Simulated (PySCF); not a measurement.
# NH (SMILES [NH]) at UM06-L/aug-cc-pVTZ

What is the vertical electron affinity of NH at UM06-L/aug-cc-pVTZ? The job is set up through a Python script.

The results are computed with PySCF 2.14.0.

3 further runs of the same task are left out: 3 set aside as unsound or not needed. Runs told in other sessions of the task aren't counted.

## 1. Starting point

NH: 2 atoms, total charge 0, spin state triplet. As SMILES, `[NH]`. The bond length is the measured one.

Bond lengths: N1–H2 1.036 Å.

## 2. The energy at UM06-L/aug-cc-pVTZ

File input.py:

```python
# imidogen
from pyscf import gto, dft

mol = gto.M(
    atom=[
    ('N', (0.000000, 0.000000, 0.000000)),
    ('H', (0.000000, 0.000000, 1.036210)),
],
    max_memory=1860,
    basis='aug-cc-pvtz',
    spin=2,
    verbose=4,
)

myscf = dft.UKS(mol)
myscf.xc = 'm06-l'
myscf.grids.level = 5
myscf.conv_tol = 1e-10
myscf.kernel()
if not myscf.converged:
    myscf = myscf.newton().run(myscf.mo_coeff, myscf.mo_occ)

energy = myscf.e_tot
print(f'total energy: {energy:.8f} hartree')
```

The run is started by

```
$ OMP_NUM_THREADS=1 python input.py
```

The program printed:

```text
PySCF version 2.14.0

[INPUT] num. atoms = 2
[INPUT] num. electrons = 8
[INPUT] charge = 0
[INPUT] spin (= nelec alpha-beta = 2S) = 2
[INPUT] symmetry False subgroup None
[INPUT] Mole.unit = angstrom
[INPUT] Symbol           X                Y                Z      unit          X                Y                Z       unit  Magmom
[INPUT]  1 N      0.000000000000   0.000000000000   0.000000000000 AA    0.000000000000   0.000000000000   0.000000000000 Bohr   0.0
[INPUT]  2 H      0.000000000000   0.000000000000   1.036210000000 AA    0.000000000000   0.000000000000   1.958153107536 Bohr   0.0

nuclear repulsion = 3.57479707437682
number of shells = 22
number of NR pGTOs = 83
number of NR cGTOs = 69
basis = aug-cc-pvtz
ecp = {}

******** <class 'pyscf.dft.uks.UKS'> ********
method = UKS
initial guess = minao
damping factor = 0
level_shift factor = 0
DIIS = <class 'pyscf.scf.diis.CDIIS'>
diis_start_cycle = 1
diis_space = 8
diis_damp = 0
SCF conv_tol = 1e-10
SCF conv_tol_grad = None
SCF max_cycles = 50
direct_scf = True
direct_scf_tol = 1e-13
number electrons alpha = 5  beta = 3
XC library pyscf.dft.libxc version 7.0.0
    S. Lehtola, C. Steigemann, M. J.T. Oliveira, and M. A.L. Marques.,  SoftwareX 7, 1–5 (2018)
XC functionals = m06-l
    Y. Zhao and D. G. Truhlar.,  Theor. Chem. Acc. 120, 215 (2008)
radial grids:
    Treutler-Ahlrichs [JCP 102, 346 (1995); DOI:10.1063/1.469408] (M4) radial grids

becke partition: Becke, JCP 88, 2547 (1988); DOI:10.1063/1.454033
pruning grids: <function nwchem_prune>
grids dens level: 5
symmetrized grids: False
atomic radii adjust function: <function treutler_atomic_radii_adjust>
small_rho_cutoff = 0
Set gradient conv threshold to 1e-05
tot grids = 65656
init E= -55.0830857626734
[... the frontier-level lines of each cycle are left out ...]


cycle= 1 E= -55.2209953975305  delta_E= -0.138  |g|= 0.153  |ddm|= 0.702
cycle= 2 E= -55.2308294966884  delta_E= -0.00983  |g|= 0.0481  |ddm|= 0.277
cycle= 3 E= -55.2315554909589  delta_E= -0.000726  |g|= 0.0272  |ddm|= 0.0882
cycle= 4 E= -55.2318635267344  delta_E= -0.000308  |g|= 0.00973  |ddm|= 0.0452
cycle= 5 E= -55.2319122210223  delta_E= -4.87e-05  |g|= 0.00118  |ddm|= 0.00832
cycle= 6 E= -55.2319134007897  delta_E= -1.18e-06  |g|= 0.000252  |ddm|= 0.00306
cycle= 7 E= -55.2319134664349  delta_E= -6.56e-08  |g|= 5.44e-05  |ddm|= 0.000808
cycle= 8 E= -55.2319134695259  delta_E= -3.09e-09  |g|= 9.45e-06  |ddm|= 0.000111
cycle= 9 E= -55.231913469587  delta_E= -6.11e-11  |g|= 1.96e-06  |ddm|= 3.01e-05
Extra cycle  E= -55.2319134695891  delta_E= -2.09e-12  |g|= 8.13e-07  |ddm|= 1.13e-05
converged SCF energy = -55.2319134695891  <S^2> = 2.0096889  2S+1 = 3.0064523
total energy: -55.23191347 hartree
```

It took 10 s on 1 thread of Arm Neoverse V1, shared host; peak memory 0.35 GiB.

## 3. The doublet anion

File geometry.xyz:

```xyz
2

N      0.000000     0.000000     0.000000
H      0.000000     0.000000     1.036210
```

File input.py:

```python
from pyscf import gto, dft

mol = gto.M(
    atom='geometry.xyz',
    verbose=4,
    charge=-1,
    spin=1,
    max_memory=1860,
    basis='aug-cc-pvtz',
)

mf = dft.UKS(mol, xc='m06-l')
mf.conv_tol = 1e-10
mf.grids.level = 5
mf.kernel()
if not mf.converged:
    mf = mf.newton().run(mf.mo_coeff, mf.mo_occ)

etot = mf.e_tot
print('Final energy', etot)
```

The run is started by

```
$ OMP_NUM_THREADS=1 python input.py
```

The program printed:

```text
PySCF version 2.14.0

[INPUT] num. atoms = 2
[INPUT] num. electrons = 9
[INPUT] charge = -1
[INPUT] spin (= nelec alpha-beta = 2S) = 1
[INPUT] symmetry False subgroup None
[INPUT] Mole.unit = angstrom
[INPUT] Symbol           X                Y                Z      unit          X                Y                Z       unit  Magmom
[INPUT]  1 N      0.000000000000   0.000000000000   0.000000000000 AA    0.000000000000   0.000000000000   0.000000000000 Bohr   0.0
[INPUT]  2 H      0.000000000000   0.000000000000   1.036210000000 AA    0.000000000000   0.000000000000   1.958153107536 Bohr   0.0

nuclear repulsion = 3.57479707437682
number of shells = 22
number of NR pGTOs = 83
number of NR cGTOs = 69
basis = aug-cc-pvtz
ecp = {}

******** <class 'pyscf.dft.uks.UKS'> ********
method = UKS
initial guess = minao
damping factor = 0
level_shift factor = 0
DIIS = <class 'pyscf.scf.diis.CDIIS'>
diis_start_cycle = 1
diis_space = 8
diis_damp = 0
SCF conv_tol = 1e-10
SCF conv_tol_grad = None
SCF max_cycles = 50
direct_scf = True
direct_scf_tol = 1e-13
number electrons alpha = 5  beta = 4
XC library pyscf.dft.libxc version 7.0.0
    S. Lehtola, C. Steigemann, M. J.T. Oliveira, and M. A.L. Marques.,  SoftwareX 7, 1–5 (2018)
XC functionals = m06-l
    Y. Zhao and D. G. Truhlar.,  Theor. Chem. Acc. 120, 215 (2008)
radial grids:
    Treutler-Ahlrichs [JCP 102, 346 (1995); DOI:10.1063/1.469408] (M4) radial grids

becke partition: Becke, JCP 88, 2547 (1988); DOI:10.1063/1.454033
pruning grids: <function nwchem_prune>
grids dens level: 5
symmetrized grids: False
atomic radii adjust function: <function treutler_atomic_radii_adjust>
small_rho_cutoff = 0
Set gradient conv threshold to 1e-05
tot grids = 65656
init E= -55.0830857626734
[... the frontier-level lines of each cycle are left out ...]



[... 93 lines left out ...]
converged SCF energy = -55.2407121323605  <S^2> = 0.76610888  2S+1 = 2.0160445
Final energy -55.240712132360514
```

It took 22 s on 1 thread of Arm Neoverse V1, shared host; peak memory 0.36 GiB.

## 4. What came out

At UM06-L/aug-cc-pVTZ:

| quantity | value |
| --- | --- |
| triplet NH: total energy | -55.23191 Eh |
| triplet NH: dipole moment | 1.52 D |
| triplet NH: HOMO energy (highest over α and β) | -8.17 eV |
| triplet NH: LUMO energy (lowest over α and β) | -3.57 eV |
| triplet NH: ⟨S²⟩ | 2.010 |
| doublet anion: total energy | -55.24071 Eh |
| doublet anion: HOMO energy (highest over α and β) | 2.92 eV |
| doublet anion: LUMO energy (lowest over α and β) | 3.81 eV |
| doublet anion: ⟨S²⟩ | 0.766 |
| vertical electron affinity (to the doublet anion) | 0.239 eV |

In words: At fixed nuclei the extra electron is bound by 0.24 eV (23.1 kJ/mol). The HOMO (doublet anion) lies at positive energy, 2.92 eV, from the functional's self-interaction, a short basis or an electron that isn't bound; only total energies against the neutral tell.
